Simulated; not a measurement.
**CHN (singlet): correlated methods under varied settings at distance N1–C2 = 1.585 Å**

Aim: run CHN (singlet) at one geometry under a spread of methods and options, and see what each costs and gives.

Program: an electronic-structure code, Gaussian basis. Level of theory: the settings change from run to run. These are calculated values, not measurements.

20 further runs of the same task are left out: 16 that didn't finish, 4 set aside as unsound or not needed.

## 1. What is computed

The geometry derives from a PBE0/def2-TZVP stationary point (not a proven minimum). One bond is set to the value named and the two fragments are kept rigid.

3 atoms, charge 0, spin multiplicity 1.

Atoms are counted from 1 here; the program's logs count them from 0.

Bond lengths: N1–C2 1.585 Å, N1–H3 0.997 Å. Angles: C2–N1–H3 180.0°.

As a file:

```
N     0.0000    0.0000    0.1960
C     0.0000    0.0000   -1.3890
H     0.0000    0.0000    1.1930
```

## 2. BCCD on RHF/6-31G

Input file in.yaml:

```yaml
crystal:
  periodic: [false, false, false]
  atoms:
    - {symbol: N, position_ang: [0.000000, 0.000000, 0.196004]}
    - {symbol: C, position_ang: [0.000000, 0.000000, -1.388996]}
    - {symbol: H, position_ang: [0.000000, 0.000000, 1.192993]}
basis:
  gaussian: {orbitals: 6-31G, fitting: {mean_field: def2-universal-jkfit}}
magnetization: {spin_polarized: false}
correlation: {method: bccd, electrons: outside_noble_gas}
output: {forces: true}
```

Run with:

```
$ dft run in.yaml --threads 1 --pin off --events-out ev --progress --plain --max-ram 2393MiB
```

The program printed, cut to the lines that bear on the results:

```text
Functional definition: HF
  name "HF"
  cite "Fock, Z. Phys. 61, 126 (1930) doi:10.1007/BF01340294"
  parent pbe
[...]
170 factors; integrals over basis functions are off by at most 2.2e-2 eV
[...]
mean field -2520.48632382 eV, -92.6261639533 hartree, gradient 2.2e-6 eV, S^2 0.000000; 0 other end points of the search recorded, 0 dependent functions left out; unrestricted orbitals would lower it
[...]
unrestricted determinant -2521.78601964 eV, -92.6739268938 hartree, S^2 1.2768
2 core orbitals not correlated: weight in the atoms' cores, before any rotation towards them, 1.000 or more for the frozen orbitals, at most 0.000 for the correlated occupied ones
reference -2520.48632382 eV, -92.6261639533 hartree; 5, 5 occupied and 13, 13 virtual orbitals, 170 factors
second order -7.41399727 eV of doubles, -0.00000000 eV of singles
cycle   1  -5.10448825 eV  change     2.3e0 eV  update   2.6e-1
[...]
cycle  13  -6.81120128 eV  change   -5.5e-7 eV  update   5.8e-7
WARN: the results are in doubt because among natural orbitals full CI differs from the method by -0.453 eV
[...]
Total energy: -2527.29752510 eV, -92.8764709836 hartree
Atom 0 at     0.000000     0.000000     0.196004 Å, force    -0.000000     0.000000   -13.343885 eV/Å
Atom 1 at     0.000000     0.000000    -1.388996 Å, force     0.000000    -0.000000    12.270951 eV/Å
Atom 2 at     0.000000     0.000000     1.192993 Å, force     0.000000    -0.000000     1.072933 eV/Å
Dipole moment:    -0.000000    -0.000000     0.430941 e Å
In doubt: among natural orbitals full CI differs from the method by -0.453 eV
```

It took 0.42 s on 1 thread of Arm Neoverse V2, shared host.

From the report: correlation -6.8112 eV; largest double amplitude 0.16. Mind the lines of doubt at the end of the log.

## 3. CISD/6-31G

Input file in.yaml:

```yaml
crystal:
  periodic: [false, false, false]
  atoms:
    - {symbol: N, position_ang: [0.000000, 0.000000, 0.196004]}
    - {symbol: C, position_ang: [0.000000, 0.000000, -1.388996]}
    - {symbol: H, position_ang: [0.000000, 0.000000, 1.192993]}
basis:
  gaussian: {orbitals: 6-31G}
correlation: {active_space: {ras: {orbitals: [7, 0, 13], electrons: 14, max_holes: 2, max_particles: 2}, fixed_orbitals: true}}
```

The command is unchanged.

The program printed:

```text
Functional definition: HF
  name "HF"
  cite "Fock, Z. Phys. 61, 126 (1930) doi:10.1007/BF01340294"
  parent pbe
  exchange = exact_x
  correlation = 0
291 factors; integrals over basis functions are off by at most 2.7e-4 eV
mean field evaluation 1: about -2516.8336 eV, gradient 3.7e1 eV
mean field evaluation 2: about -2516.8365 eV, gradient 3.7e1 eV
mean field evaluation 4: about -2520.4569 eV, gradient 2.4e0 eV
mean field evaluation 8: about -2520.4874 eV, gradient 4.2e-4 eV
mean field -2520.48743908 eV, -92.6262049386 hartree, gradient 1.6e-6 eV, S^2 0.000000; 0 other end points of the search recorded, 0 dependent functions left out
reference -2520.48743908 eV, -92.6262049386 hartree; 7, 7 occupied and 13, 13 virtual orbitals, 291 factors
state -2526.83474995 eV, -92.8594643107 hartree
Total energy: -2526.83474995 eV, -92.8594643107 hartree
```

It took 0.51 s on 1 thread of Arm Neoverse V2, shared host.

From the report: 3,746 determinants.

## 4. CCSD(T) on UHF/6-31G

in.yaml, as its differences from that of step 3:

```diff
@@ -8,2 +8,4 @@
   gaussian: {orbitals: 6-31G}
-correlation: {active_space: {ras: {orbitals: [7, 0, 13], electrons: 14, max_holes: 2, max_particles: 2}, fixed_orbitals: true}}
+magnetization: {spin_polarized: true, initial_magnetization: 0}
+correlation: {method: ccsd_t, electrons: outside_noble_gas}
+scf: {lower_state_search: full}
```

Launched as before.

The program printed, cut to the lines that bear on the results:

```text
Functional definition: HF
  name "HF"
  cite "Fock, Z. Phys. 61, 126 (1930) doi:10.1007/BF01340294"
  parent pbe
[...]
291 factors; integrals over basis functions are off by at most 2.7e-4 eV
[...]
mean field -2521.78683627 eV, -92.6739569044 hartree, gradient 1.8e-6 eV, S^2 1.276702; 15 other end points of the search recorded, 0 dependent functions left out
determinant -2521.78683627 eV, -92.6739569044 hartree, with singles and doubles -2527.37143394 eV, -92.8791870834 hartree
determinant -2519.63210814 eV, -92.5947721060 hartree, with singles and doubles -2523.92816138 eV, -92.7526491506 hartree
determinant -2520.48743908 eV, -92.6262049386 hartree, with singles and doubles -2527.41717343 eV, -92.8808679788 hartree
2 core orbitals not correlated: weight in the atoms' cores, before any rotation towards them, 1.000 or more for the frozen orbitals, at most 0.000 for the correlated occupied ones
reference -2521.78683627 eV, -92.6739569044 hartree; 5, 5 occupied and 13, 13 virtual orbitals, 291 factors
second order -3.92701267 eV of doubles, -0.00000000 eV of singles
cycle   1  -5.58505078 eV  change   -4.5e-4 eV  update   1.5e-2
[...]
cycle  12  -5.71903276 eV  change   -1.0e-6 eV  update   2.5e-6
perturbative correction -0.29001644 eV, -0.0106579075 hartree
WARN: the results are in doubt because among natural orbitals full CI differs from the method by -0.192 eV
Total energy: -2527.79588547 eV, -92.8947853894 hartree
In doubt: among natural orbitals full CI differs from the method by -0.192 eV
```

Wall time 0.9 s (1 thread of Arm Neoverse V2, shared host).

From the report: ⟨S²⟩ of the determinant 1.277 (pure singlet: 0.00); correlation -6.0090 eV; T1 0.132; largest double amplitude 0.18. The determinant is far from a pure spin state, so its energy mixes those of several spin states (harmless only where they are near-degenerate, as at dissociation). The program marks this result as in doubt; its last lines say why.

## 5. CASCI(10,6)/6-31G

in.yaml, as its differences from that of step 4:

```diff
@@ -8,4 +8,2 @@
   gaussian: {orbitals: 6-31G}
-magnetization: {spin_polarized: true, initial_magnetization: 0}
-correlation: {method: ccsd_t, electrons: outside_noble_gas}
-scf: {lower_state_search: full}
+correlation: {active_space: {window: {electrons: 10, orbitals: 6}, fixed_orbitals: true}}
```

The command is unchanged.

The program printed:

```text
Functional definition: HF
  name "HF"
  cite "Fock, Z. Phys. 61, 126 (1930) doi:10.1007/BF01340294"
  parent pbe
  exchange = exact_x
  correlation = 0
291 factors; integrals over basis functions are off by at most 2.7e-4 eV
mean field evaluation 1: about -2516.8336 eV, gradient 3.7e1 eV
mean field evaluation 2: about -2516.8365 eV, gradient 3.7e1 eV
mean field evaluation 4: about -2520.4569 eV, gradient 2.4e0 eV
mean field evaluation 8: about -2520.4874 eV, gradient 4.2e-4 eV
mean field -2520.48743908 eV, -92.6262049386 hartree, gradient 1.6e-6 eV, S^2 0.000000; 0 other end points of the search recorded, 0 dependent functions left out
reference -2520.48743908 eV, -92.6262049386 hartree; 7, 7 occupied and 13, 13 virtual orbitals, 291 factors
state -2521.49952288 eV, -92.6633983321 hartree
WARN: the results are in doubt because the space or a class takes a part of the degenerate orbitals at 1.7360 eV
Total energy: -2521.49952288 eV, -92.6633983321 hartree
In doubt: the space or a class takes a part of the degenerate orbitals at 1.7360 eV
```

It took 0.09 s on 1 thread of Arm Neoverse V2, shared host.

From the report: 14 determinants; active occupations 2.00, 2.00, 2.00, 1.99, 1.88, 0.13. The program marks this result as in doubt; its last lines say why.

## 6. CCSDT(Q)/6-31G

in.yaml, as its differences from that of step 5:

```diff
@@ -8,2 +8,4 @@
   gaussian: {orbitals: 6-31G}
-correlation: {active_space: {window: {electrons: 10, orbitals: 6}, fixed_orbitals: true}}
+magnetization: {spin_polarized: true, initial_magnetization: 0}
+hamiltonian: {xc: {name: PBE0}}
+correlation: {method: ccsdt_q, electrons: valence}
```

Launched as before.

The program printed, cut to the lines that bear on the results:

```text
Functional definition: PBE0
  name "PBE0"
  cite "Adamo & Barone, J. Chem. Phys. 110, 6158 (1999) doi:10.1063/1.478522"
  cite "Perdew, Burke & Ernzerhof, Phys. Rev. Lett. 77, 3865 (1996) doi:10.1103/PhysRevLett.77.3865"
  parent pbe
[...]
451 factors; integrals over basis functions are off by at most 1.1e-7 eV
[...]
mean field -2533.51812299 eV, -93.1050737395 hartree, gradient 1.7e-6 eV, S^2 0.089026; 7 other end points of the search recorded, 0 dependent functions left out
2 core orbitals not correlated: weight in the atoms' cores, before any rotation towards them, 1.000 or more for the frozen orbitals, at most 0.000 for the correlated occupied ones
reference -2520.32084068 eV, -92.6200825600 hartree; 5, 5 occupied and 13, 13 virtual orbitals, 451 factors
second order -7.84837567 eV of doubles, -0.30994846 eV of singles
cycle   1  -5.70996113 eV  change     2.4e0 eV  update   2.9e-1
[...]
cycle  20  -7.68623807 eV  change    4.5e-7 eV  update   3.4e-7
perturbative correction -0.07124226 eV, -0.0026181049 hartree
Total energy: -2528.07832101 eV, -92.9051647040 hartree
```

It took 4.6 s on 1 thread of Arm Neoverse V2, shared host.

From the report: ⟨S²⟩ of the determinant 0.089 (pure singlet: 0.00); correlation -7.7575 eV; T1 0.038; largest double amplitude 0.19. The orbitals are Kohn-Sham ones, so correlation energy and T1 don't compare with those on Hartree-Fock orbitals.

## 7. CCSDT(Q)/def2-mTZVP

Input file in.yaml:

```yaml
crystal:
  periodic: [false, false, false]
  atoms:
    - {symbol: N, position_ang: [0.000000, 0.000000, 0.196004]}
    - {symbol: C, position_ang: [0.000000, 0.000000, -1.388996]}
    - {symbol: H, position_ang: [0.000000, 0.000000, 1.192993]}
basis:
  gaussian: {orbitals: def2-mTZVP, fitting: {mean_field: def2-universal-jkfit}}
magnetization: {spin_polarized: false}
hamiltonian: {xc: {name: r2SCAN}}
correlation: {method: ccsdt_q, electrons: outside_noble_gas}
scf: {lower_state_search: light}
```

The command is unchanged.

The program printed, cut to the lines that bear on the results:

```text
Functional definition: r2SCAN
  name "r2SCAN"
  cite "Furness, Kaplan, Ning, Perdew & Sun, J. Phys. Chem. Lett. 11, 8208 (2020) doi:10.1021/acs.jpclett.0c02405"
  cite "Furness, Kaplan, Ning, Perdew & Sun, J. Phys. Chem. Lett. 11, 9248 (2020) doi:10.1021/acs.jpclett.0c03077"
  parent r2scan
[...]
170 factors; integrals over basis functions are off by at most 4.0e-1 eV
[...]
mean field -2536.56706769 eV, -93.2171203907 hartree, gradient 8.3e-7 eV, S^2 0.000000; 0 other end points of the search recorded, 0 dependent functions left out; unrestricted orbitals would lower it
unrestricted determinant -2523.19067133 eV, -92.7255468914 hartree, S^2 1.3081
2 core orbitals not correlated: weight in the atoms' cores, before any rotation towards them, 1.000 or more for the frozen orbitals, at most 0.000 for the correlated occupied ones
reference -2521.34008909 eV, -92.6575392484 hartree; 5, 5 occupied and 34, 34 virtual orbitals, 170 factors
second order -10.94266090 eV of doubles, -0.44773870 eV of singles
cycle   1  -8.08795542 eV  change     3.2e0 eV  update   3.4e-1
[...]
cycle  17  -10.69345442 eV  change   -1.2e-6 eV  update   5.1e-7
perturbative correction -0.11887184 eV, -0.0043684597 hartree
Total energy: -2532.15241535 eV, -93.0548849095 hartree
```

Run time: 6.5 s. Hardware: 1 thread of Arm Neoverse V2, shared host.

From the report: correlation -10.8123 eV; T1 0.013; largest double amplitude 0.17. The orbitals are Kohn-Sham ones, so correlation energy and T1 don't compare with those on Hartree-Fock orbitals.

## 8. All runs side by side

Where basis and cores are those of an earlier FCI/6-31G run (-2528.1102 eV), and the state is the same kind, the miss against it is given. † marks a result that the program doubts.

```csv
level,correlated,functions,energy (eV),from FCI (meV),time
BCCD on RHF/6-31G †,outside noble gas,20,-2527.2975,812.6,0.42 s
CISD/6-31G,all,20,-2526.8347,,0.51 s
CCSD(T) on UHF/6-31G †,outside noble gas,20,-2527.7959,314.3,0.9 s
"CASCI(10,6)/6-31G †",,20,-2521.4995,6610.6,0.09 s
CCSDT(Q)/6-31G (on PBE0 orbitals),valence,20,-2528.0783,31.8,4.6 s
CCSDT(Q)/def2-mTZVP (on r2SCAN orbitals),outside noble gas,41,-2532.1524,,6.5 s
```

## 9. Outcome

```
quantity                                            value
    runs                                                6
quickest                      CASCI(10,6)/6-31G †, 0.09 s
 slowest  CCSDT(Q)/def2-mTZVP (on r2SCAN orbitals), 6.5 s
```

**Reading.** Total energies in different bases, with other cores or another treatment of relativity can't be set against each other. CCSDT(Q)/def2-mTZVP (on r2SCAN orbitals) took 72 times as long as CASCI(10,6)/6-31G †; the jobs differ in more than the method. Among the correlated runs with a miss given, it spans +32 to +813 meV. Hartree-Fock, CASSCF and CASCI lack dynamic correlation by design. Cores frozen from Kohn-Sham orbitals shift the total energy.
